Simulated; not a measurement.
Question: La$_{2}$O$_{3}$ (La2O3 or Ni2Al3 type, space group No. 164) is relaxed with r²SCAN (plane waves, PAW). What lattice parameters of the conventional cell result?

Answer: a = 3.935 Å, c = 6.125 Å.

Question: Give the free coordinates with the occupied sites.

Answer: In one choice of origin and axes:

```tsv
atom	site	symmetry	x	y	z
La	2d	3m.	0.3333	0.6667	0.2461
O	2d	3m.	0.6667	0.3333	0.3539
O	1a	-3m.	0.0000	0.0000	0.0000
```

Question: Is it a metal or does it have a gap at this level?

Answer: A gap of 4.23 eV, indirect.

Measured, for comparison: gap (eV) 5.50 [optical gap; temperature not stated; phase assumed; as given in arXiv:1208.0503] against 4.23; a (Å) 3.934 [room temperature; 300 K; as given in Juan A. Santana, Jaron T. Krogel, Paul R. C. Kent et al., The Journal of Chemical Physics (2016), arXiv:1608.06321] against 3.935; c (Å) 6.130 [temperature not stated; as given in arXiv:1107.4261] against 6.125. The calculation is for a static lattice.

Space group P-3m1 (La2O3 or Ni2Al3 type). Symmetry was held in the r²SCAN relaxation; of distortions, only those at the zone centre were tested. Spin–orbit coupling is left out.

Potentials: the earlier of the program's two PAW sets. The files were generated under PBE; for other functionals the program regenerates the frozen cores, and for LDA and PBEsol the local potential too.
